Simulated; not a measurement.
# PS2 (quartet): inputs that go wrong

3 inputs are run for PS2 (quartet) as typed; the log has to tell whether the result can be used and what must change.

The runs use an electronic-structure code, Gaussian basis; the settings change from run to run.

18 further runs of the same task are left out: 5 that didn't finish, 13 set aside as unsound or not needed. Runs told in other sessions of the task aren't counted.

## Step 1: The geometry

The geometry is a PBE0/def2-TZVP stationary point (not a proven minimum) of the parent state, kept for this charge and spin.

3 atoms, charge 0, spin multiplicity 4.

Atoms are counted from 1 here; the program's logs count them from 0.

Bond lengths: S1–P2 1.911 Å, P2–S3 1.911 Å. Angles: S1–P2–S3 132.6°.

## Step 2: Input 1

Input file in.yaml:

```yaml
crystal:
  periodic: [false, false, false]
  atoms:
    - {symbol: S, position_ang: [0.000000, -0.250020, 1.750402]}
    - {symbol: P, position_ang: [0.000000, 0.517658, 0.000000]}
    - {symbol: S, position_ang: [0.000000, -0.250020, -1.750402]}
basis:
  gaussian: {orbitals: cc-pVDZ}
magnetization: {spin_polarized: false, initial_magnetization: 3}
correlation: {method: fic_mrcisd_q, electrons: outside_noble_gas}
output: {forces: true}
```

Launch:

```
$ dft run in.yaml --threads 1 --pin off --events-out ev --progress --plain --max-ram 2393MiB
```

What it wrote:

```text
Error: this correlation method needs an active space: name one as the reference
```

It took 0.03 s on 1 thread of Arm Neoverse V1, shared host.

What is wrong: The run was refused. This method needs an active space and has none. To mend it, add an active_space block.

## Step 3: Input 2

Input file in.yaml:

```yaml
crystal:
  periodic: [false, false, false]
  atoms:
    - {symbol: S, position_ang: [0.050000, 0.817658, 0.300000]}
    - {symbol: P, position_ang: [0.000000, 0.517658, 0.000000]}
    - {symbol: S, position_ang: [0.000000, -0.250020, -1.750402]}
basis:
  gaussian: {orbitals: STO-3G}
magnetization: {spin_polarized: true, initial_magnetization: 3}
hamiltonian: {xc: {name: PBE}, pseudopotentials: {relativity: none}}
correlation: {method: ccsdt, electrons: valence}
accuracy: high
```

Launched as before.

What it wrote:

```text
Functional definition: PBE
  name "PBE"
  cite "Perdew, Burke & Ernzerhof, Phys. Rev. Lett. 77, 3865 (1996) doi:10.1103/PhysRevLett.77.3865"
  parent pbe
  parameter kappa = 0.804
  parameter beta = 0.06672455060314922
  exchange = pbe_x(kappa = kappa, mu = beta*pi^2/3)
  correlation = pbe_c(beta = beta)
514 factors; integrals over basis functions are off by at most 1.8e-8 eV
mean field evaluation 1: about -29492.6905 eV, gradient 9.0e0 eV
mean field evaluation 2: about -29491.8666 eV, gradient 9.0e0 eV
mean field evaluation 4: about -29492.2973 eV, gradient 2.1e0 eV
mean field evaluation 8: about -29492.3422 eV, gradient 3.1e-3 eV
mean field evaluation 16: about -29492.3422 eV, gradient 6.7e-8 eV
mean field evaluation 32: about -29492.3504 eV, gradient 1.0e-3 eV
mean field evaluation 64: about -29488.2451 eV, gradient 1.3e1 eV
mean field evaluation 96: about -29492.3421 eV, gradient 2.2e-2 eV
mean field -29492.35043365 eV, -1083.8238878035 hartree, gradient 2.4e-8 eV, S^2 3.750687; 7 other end points of the search recorded, 0 dependent functions left out
15 core orbitals not correlated: weight in the atoms' cores, before any rotation towards them, 0.988 or more for the frozen orbitals, at most 0.007 for the correlated occupied ones
reference -29456.13733137 eV, -1082.4930808408 hartree; 10, 7 occupied and 2, 5 virtual orbitals, 514 factors
second order -0.67623295 eV of doubles, -0.22027422 eV of singles
cycle   1  -1.00469750 eV  change   -1.1e-1 eV  update   3.0e-2
cycle   2  -1.07164688 eV  change   -6.7e-2 eV  update   1.3e-2
cycle   3  -1.07695043 eV  change   -5.3e-3 eV  update   5.5e-3
cycle   4  -1.08064237 eV  change   -3.7e-3 eV  update   3.4e-3
cycle   5  -1.08120086 eV  change   -5.6e-4 eV  update   1.5e-3
cycle   6  -1.08124107 eV  change   -4.0e-5 eV  update   7.5e-4
cycle   7  -1.08153568 eV  change   -2.9e-4 eV  update   3.9e-4
cycle   8  -1.08154887 eV  change   -1.3e-5 eV  update   1.9e-4
cycle   9  -1.08152302 eV  change    2.6e-5 eV  update   6.6e-5
cycle  10  -1.08153169 eV  change   -8.7e-6 eV  update   2.6e-5
cycle  11  -1.08152918 eV  change    2.5e-6 eV  update   1.0e-5
cycle  12  -1.08152893 eV  change    2.5e-7 eV  update   4.5e-6
cycle  13  -1.08152813 eV  change    7.9e-7 eV  update   1.5e-6
cycle  14  -1.08152864 eV  change   -5.1e-7 eV  update   5.8e-7
cycle  15  -1.08152875 eV  change   -1.1e-7 eV  update   2.4e-7
cycle  16  -1.08152881 eV  change   -6.2e-8 eV  update   9.5e-8
cycle  17  -1.08152878 eV  change    3.1e-8 eV  update   3.8e-8
cycle  18  -1.08152880 eV  change   -1.7e-8 eV  update   2.1e-8
cycle  19  -1.08152880 eV  change   -4.8e-9 eV  update   1.1e-8
cycle  20  -1.08152872 eV  change    7.9e-8 eV  update   4.8e-8
cycle  21  -1.08152871 eV  change    8.5e-9 eV  update   2.5e-8
cycle  22  -1.08152873 eV  change   -1.4e-8 eV  update   1.2e-8
cycle  23  -1.08152874 eV  change   -1.0e-8 eV  update   5.3e-9
cycle  24  -1.08152874 eV  change   -1.2e-9 eV  update   2.0e-9
Total energy: -29457.21886011 eV, -1082.5328262889 hartree
```

It took 16 s on 1 thread of Arm Neoverse V1, shared host.

Diagnosis: The run converged, which proves nothing about the input. One atom lies on top of another. The shortest distance is 0.43 Å, against 1.91 Å in the geometry of step 1. Its energy belongs to another geometry. Cure: restore its position.

## Step 4: Input 3

Input file in.yaml:

```yaml
crystal:
  periodic: [false, false, false]
  atoms:
    - {symbol: S, position_ang: [0.000000, -0.132311, 0.926313]}
    - {symbol: P, position_ang: [0.000000, 0.273945, 0.000000]}
    - {symbol: S, position_ang: [0.000000, -0.132311, -0.926313]}
basis:
  gaussian: {orbitals: "6-31++G**"}
magnetization: {spin_polarized: true, initial_magnetization: 3}
correlation: {method: ccsd_t, electrons: outside_noble_gas}
```

Launched as before.

What it wrote:

```text
Functional definition: HF
  name "HF"
  cite "Fock, Z. Phys. 61, 126 (1930) doi:10.1007/BF01340294"
  parent pbe
  exchange = exact_x
  correlation = 0
584 factors; integrals over basis functions are off by at most 3.8e-4 eV
mean field evaluation 1: about -30749.2469 eV, gradient 1.3e1 eV
mean field evaluation 2: about -30749.6903 eV, gradient 1.3e1 eV
mean field evaluation 4: about -30751.1536 eV, gradient 1.8e0 eV
mean field evaluation 8: about -30751.2331 eV, gradient 1.9e-1 eV
mean field evaluation 16: about -30751.2442 eV, gradient 1.3e-6 eV
mean field evaluation 32: about -30751.2415 eV, gradient 7.9e-2 eV
mean field evaluation 64: about -30751.1408 eV, gradient 7.0e-2 eV
mean field evaluation 96: about -30751.1828 eV, gradient 6.0e-4 eV
mean field evaluation 128: about -30751.2440 eV, gradient 7.2e-3 eV
mean field evaluation 160: about -30751.1765 eV, gradient 2.3e-1 eV
mean field evaluation 192: about -30751.1577 eV, gradient 2.1e-1 eV
mean field evaluation 224: about -30751.2427 eV, gradient 2.2e-1 eV
mean field evaluation 256: about -30751.1828 eV, gradient 3.8e-3 eV
mean field evaluation 288: about -30751.1332 eV, gradient 1.8e-2 eV
mean field evaluation 320: about -30751.1794 eV, gradient 3.7e-2 eV
mean field evaluation 352: about -30750.7259 eV, gradient 2.9e-3 eV
mean field evaluation 384: about -30748.9360 eV, gradient 7.8e-1 eV
mean field evaluation 416: about -30748.9778 eV, gradient 1.1e-3 eV
mean field evaluation 448: about -30748.8927 eV, gradient 1.4e-1 eV
mean field evaluation 480: about -30748.8669 eV, gradient 1.2e-1 eV
mean field evaluation 512: about -30748.9514 eV, gradient 1.4e-1 eV
mean field evaluation 544: about -30748.6345 eV, gradient 2.8e0 eV
mean field evaluation 576: about -30747.7930 eV, gradient 2.6e-1 eV
mean field evaluation 608: about -30751.1221 eV, gradient 8.2e-1 eV
mean field evaluation 640: about -30751.1439 eV, gradient 8.0e-2 eV
mean field evaluation 672: about -30751.1795 eV, gradient 3.8e-2 eV
mean field evaluation 704: about -30750.7322 eV, gradient 1.2e0 eV
mean field evaluation 736: about -30749.5386 eV, gradient 2.6e0 eV
mean field evaluation 768: about -30748.9778 eV, gradient 6.7e-4 eV
mean field evaluation 800: about -30748.8449 eV, gradient 7.0e-2 eV
mean field evaluation 832: about -30748.9661 eV, gradient 1.2e-1 eV
mean field evaluation 864: about -30748.3815 eV, gradient 2.1e-1 eV
mean field evaluation 896: about -30747.8007 eV, gradient 7.6e-3 eV
mean field evaluation 928: about -30748.8021 eV, gradient 3.5e-1 eV
mean field evaluation 960: about -30747.4275 eV, gradient 8.0e0 eV
mean field -30751.24416416 eV, -1130.0873790910 hartree, gradient 2.4e-6 eV, S^2 3.768343; 22 other end points of the search recorded, 0 dependent functions left out
determinant -30751.24416416 eV, -1130.0873790910 hartree, with singles and doubles -30760.74737862 eV, -1130.4366157809 hartree
determinant -30751.18281630 eV, -1130.0851245987 hartree, with singles and doubles -30760.37833896 eV, -1130.4230538233 hartree
determinant -30751.13076100 eV, -1130.0832116015 hartree, with singles and doubles -30760.42841392 eV, -1130.4248940443 hartree
determinant -30750.72586754 eV, -1130.0683320414 hartree, with singles and doubles -30759.96879713 eV, -1130.4080034390 hartree
determinant -30749.84684591 eV, -1130.0360285923 hartree, with singles and doubles -30759.01849301 eV, -1130.3730804065 hartree
determinant -30748.98183088 eV, -1130.0042398765 hartree, with singles and doubles -30758.12351683 eV, -1130.3401906386 hartree
determinant -30748.97780965 eV, -1130.0040920988 hartree, with singles and doubles -30758.25756608 eV, -1130.3451168575 hartree
determinant -30748.69666454 eV, -1129.9937602066 hartree, with singles and doubles -30757.93313645 eV, -1130.3331942886 hartree
determinant -30748.41399212 eV, -1129.9833721868 hartree, with singles and doubles -30757.55291574 eV, -1130.3192214353 hartree
determinant -30747.80074002 eV, -1129.9608355879 hartree, with singles and doubles -30756.99583981 eV, -1130.2987492724 hartree
determinant -30751.24416416 eV, -1130.0873790910 hartree, with singles and doubles -30760.74903405 eV, -1130.4366766166 hartree
determinant -30751.18281630 eV, -1130.0851245987 hartree, with singles and doubles -30760.45744344 eV, -1130.4259608595 hartree
determinant -30751.13076100 eV, -1130.0832116015 hartree, with singles and doubles -30760.44939172 eV, -1130.4256649643 hartree
15 core orbitals not correlated: weight in the atoms' cores, before any rotation towards them, 0.999 or more for the frozen orbitals, at most 0.000 for the correlated occupied ones
reference -30751.24416416 eV, -1130.0873790910 hartree; 10, 7 occupied and 44, 47 virtual orbitals, 584 factors
second order -8.82717829 eV of doubles, -0.00000000 eV of singles
cycle   1  -9.50487023 eV  change   -3.4e-7 eV  update   2.7e-6
perturbative correction -0.35671078 eV, -0.0131088794 hartree
Total energy: -30761.10574517 eV, -1130.4497855086 hartree
```

Run time: 61 s. Hardware: 1 thread of Arm Neoverse V1, shared host.

**Diagnosis.** The run converged, which proves nothing about the input. The coordinates are scaled by the bohr-ångström factor. The shortest distance is 1.01 Å, against 1.91 Å in the geometry of step 1. Its energy belongs to another geometry. Cure: restore the coordinates in ångström.

## Step 5: How the runs ended

```csv
input,level,ended,cause,time
1,'fic_mrcisd_q'/cc-pVDZ,refused,this method needs an active space and has none,0.03 s
2,CCSDT/STO-3G,converged,one atom lies on top of another,16 s
3,CCSD(T) on UHF/6-31++G**,converged,the coordinates are scaled by the bohr-ångström factor,61 s
```

1 refused, 2 converged. The input that converges on a wrong geometry or spin is the dangerous one: no error points at it, so geometry and ⟨S²⟩ have to be checked.
